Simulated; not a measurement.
# C₃H₄N₂O: a spread of methods and bases, part 2 of 2

Gaussian basis; the settings change from run to run.

## Step 9: HSE06/pcseg-2

Options: charge -1, multiplicity 2, density fitting with def2-universal-jkfit, finite nuclei, a point charge of 0.50 e beside it, D3(BJ) dispersion.

The input, in.yaml:

```yaml
crystal:
  periodic: [false, false, false]
  atoms:
    - {symbol: N, position_ang: [1.299104, -0.152305, 2.302124]}
    - {symbol: C, position_ang: [0.585691, -0.450229, 1.372276]}
    - {symbol: C, position_ang: [-0.085432, -0.841357, 0.310752]}
    - {symbol: C, position_ang: [-0.323736, 0.018694, -0.836356]}
    - {symbol: N, position_ang: [-0.973193, -0.405073, -1.838613]}
    - {symbol: O, position_ang: [0.219449, 1.252211, -0.670220]}
    - {symbol: H, position_ang: [0.874398, 0.294905, 3.110542]}
    - {symbol: H, position_ang: [-0.495053, -1.841546, 0.281509]}
    - {symbol: H, position_ang: [-1.067834, 0.296310, -2.570163]}
    - {symbol: H, position_ang: [0.049604, 1.777190, -1.458851]}
basis:
  gaussian: {orbitals: pcseg-2, fitting: {mean_field: def2-universal-jkfit}, nuclear_model: gaussian, point_charges: [{charge: 0.50, position_ang: [5.173, -0.523, -0.905]}]}
total_charge: -1
magnetization: {spin_polarized: true, initial_magnetization: 1}
hamiltonian: {xc: {name: HSE06}, dispersion: d3bj}
output: {forces: true}
```

Launch:

```sh
$ dft run in.yaml --threads 4 --pin off --events-out ev --progress --plain --max-ram 10444MiB
```

Standard output:

```text
Functional definition: HSE06
  name "HSE06"
  cite "Heyd, Scuseria & Ernzerhof, J. Chem. Phys. 118, 8207 (2003) doi:10.1063/1.1564060"
  cite "Krukau, Vydrov, Izmaylov & Scuseria, J. Chem. Phys. 125, 224106 (2006) doi:10.1063/1.2404663"
  cite "Heyd & Scuseria, J. Chem. Phys. 120, 7274 (2004) doi:10.1063/1.1668634"
  cite "Ernzerhof & Perdew, J. Chem. Phys. 109, 3313 (1998) doi:10.1063/1.476928"
  cite "Perdew, Burke & Ernzerhof, Phys. Rev. Lett. 77, 3865 (1996) doi:10.1103/PhysRevLett.77.3865"
  parent pbe
  parameter a = 0.25
  parameter omega = 0.11/bohr
  # The whole range is PBE's own exchange, as in plane waves. The composition of these papers is wPBEh.
  exchange = pbe_x - a*pbe_x_sr(omega) + a*exact_x_sr(omega)
  correlation = pbe_c
528 factors; integrals over basis functions are off by at most 1.0e0 eV
528 factors; integrals over basis functions are off by at most 1.8e-7 eV
mean field evaluation 1: about -8185.9577 eV, gradient 4.6e1 eV
mean field evaluation 2: about -8149.2855 eV, gradient 8.2e1 eV
mean field evaluation 4: about -8194.5438 eV, gradient 8.3e0 eV
mean field evaluation 8: about -8194.6255 eV, gradient 8.1e0 eV
mean field evaluation 16: about -8195.1689 eV, gradient 7.9e-2 eV
mean field evaluation 32: about -8195.1761 eV, gradient 4.3e-6 eV
mean field evaluation 64: about -8195.1168 eV, gradient 7.6e-2 eV
mean field -8195.17607578 eV, -301.1671658950 hartree, gradient 4.3e-6 eV, S^2 0.754380; 9 other end points of the search recorded, 0 dependent functions left out
the calculation of the forces begins
reference -8195.17613073 eV, -301.1671679143 hartree; 23, 22 occupied and 213, 214 virtual orbitals, 528 factors
Total energy: -8195.30181023 eV, -301.1717865508 hartree
Atom 0 at     1.299104    -0.152305     2.302124 Å, force     1.080944    -0.235852    -0.519516 eV/Å
Atom 1 at     0.585691    -0.450229     1.372276 Å, force     0.842791    -0.152099     0.020105 eV/Å
Atom 2 at    -0.085432    -0.841357     0.310752 Å, force    -0.615606     0.141462    -1.233200 eV/Å
Atom 3 at    -0.323736     0.018694    -0.836356 Å, force     0.217887    -0.330129     1.673832 eV/Å
Atom 4 at    -0.973193    -0.405073    -1.838613 Å, force    -0.676592    -0.470393    -1.408549 eV/Å
Atom 5 at     0.219449     1.252211    -0.670220 Å, force     0.201139     0.000851     0.537218 eV/Å
Atom 6 at     0.874398     0.294905     3.110542 Å, force    -0.806162     0.601158     1.438979 eV/Å
Atom 7 at    -0.495053    -1.841546     0.281509 Å, force    -0.138631    -0.008921     0.011399 eV/Å
Atom 8 at    -1.067834     0.296310    -2.570163 Å, force     0.041714     0.103053     0.114032 eV/Å
Atom 9 at     0.049604     1.777190    -1.458851 Å, force     0.061519     0.320086    -0.700238 eV/Å
Dipole moment:    -0.191695    -0.146898    -0.016929 e Å
```

It took 14 s on 4 threads of AMD EPYC 9R45, shared host; peak memory 0.82 GiB.

Largest force 1.756 eV/Å, ⟨S²⟩ 0.754.

## Step 10: BHLYP/STO-3G

Set apart from the defaults: charge +1, multiplicity 2, a grid of angular degree 23, D3(BJ) with three-body dispersion.

in.yaml, as its differences from that of step 9:

```diff
@@ -14,6 +14,6 @@
 basis:
-  gaussian: {orbitals: pcseg-2, fitting: {mean_field: def2-universal-jkfit}, nuclear_model: gaussian, point_charges: [{charge: 0.50, position_ang: [5.173, -0.523, -0.905]}]}
-total_charge: -1
+  gaussian: {orbitals: STO-3G, final_grid: {core_spheres: 8, valence_spheres: 7, degree: 23}}
+total_charge: 1
 magnetization: {spin_polarized: true, initial_magnetization: 1}
-hamiltonian: {xc: {name: HSE06}, dispersion: d3bj}
+hamiltonian: {xc: {name: BHLYP}, dispersion: d3bjatm}
 output: {forces: true}
```

Same command.

Standard output (excerpt; [...] marks lines left out):

```text
Functional definition: BHLYP
  name "BHLYP"
  cite "Becke, J. Chem. Phys. 98, 1372 (1993) doi:10.1063/1.464304"
  cite "Becke, Phys. Rev. A 38, 3098 (1988) doi:10.1103/PhysRevA.38.3098"
  cite "Lee, Yang & Parr, Phys. Rev. B 37, 785 (1988) doi:10.1103/PhysRevB.37.785"
[...]
475 factors; integrals over basis functions are off by at most 3.5e-5 eV
[...]
mean field -8081.54788473 eV, -296.9914068941 hartree, gradient 3.1e-5 eV, S^2 0.826201; 2 other end points of the search recorded, 0 dependent functions left out
[...]
reference -8081.54801803 eV, -296.9914117927 hartree; 22, 21 occupied and 12, 13 virtual orbitals, 475 factors
Total energy: -8081.80775141 eV, -297.0009568183 hartree
Atom 0 at     1.299104    -0.152305     2.302124 Å, force     0.176645    -0.504557    -1.102876 eV/Å
Atom 1 at     0.585691    -0.450229     1.372276 Å, force     1.844350     0.735179     1.911903 eV/Å
Atom 2 at    -0.085432    -0.841357     0.310752 Å, force    -1.940019    -1.093448    -3.384291 eV/Å
Atom 3 at    -0.323736     0.018694    -0.836356 Å, force     3.530024     2.325917     5.339178 eV/Å
Atom 4 at    -0.973193    -0.405073    -1.838613 Å, force    -3.509790    -4.407921    -3.637192 eV/Å
Atom 5 at     0.219449     1.252211    -0.670220 Å, force     1.012007    -0.486202     2.566155 eV/Å
Atom 6 at     0.874398     0.294905     3.110542 Å, force    -0.052287     1.117762     2.442140 eV/Å
Atom 7 at    -0.495053    -1.841546     0.281509 Å, force    -0.305817    -0.746771    -0.048400 eV/Å
Atom 8 at    -1.067834     0.296310    -2.570163 Å, force    -0.226222     1.545282    -1.748976 eV/Å
Atom 9 at     0.049604     1.777190    -1.458851 Å, force    -0.528891     1.514759    -2.337640 eV/Å
Dipole moment:    -0.103536     0.296558     0.282187 e Å
```

It took 0.5 s on 4 threads of AMD EPYC 9R45, shared host.

Largest force 6.810 eV/Å, ⟨S²⟩ 0.826.

## Step 11: The runs in one table

```csv
level,charge,multiplicity,geometry,functions,energy (eV),time
RPA/pcseg-2,0,1,relaxed,236,-8200.617,3.1 s
CAM-B3LYP/pcseg-2,0,1,relaxed,236,-8201.368,1.6 s
wB97M-V/aug-pcseg-2,1,2,shaken,368,-8184.375,36 s
revPBE0/def2-TZVPP,0,1,relaxed,242,-8201.451,1.8 s
B3LYP5/def2-TZVPP,-1,2,relaxed,242,-8199.167,9.5 s
B97M-V/pcseg-2,0,3,shaken,236,-8194.737,6.5 s
HF/def2-mTZVPP,0,1,"relaxed, point charge",149,-8156.698,0.85 s
HSE06/pcseg-2,-1,2,"relaxed, point charge",236,-8195.302,14 s
BHLYP/STO-3G,1,2,relaxed,34,-8081.808,0.5 s
```

## Step 12: What came out

What follows sums up all 2 parts.

| quantity | value |
| --- | --- |
| runs | 9 |
| quickest | BHLYP/STO-3G, 0.5 s |
| slowest | wB97M-V/aug-pcseg-2, 36 s |
| spread of total energies, same state and geometry | 0.8 eV |
| dipole, same state and geometry | 2.28 to 2.36 D |

**Reading.** Run time spans a factor of 71, from BHLYP/STO-3G to wB97M-V/aug-pcseg-2. The jobs differ in tasks and options as well as level. At the PBE0-D4/def2-TZVP geometry and in the same state, runs without warnings or point charges leave forces up to 0.34 eV/Å (CAM-B3LYP/pcseg-2).
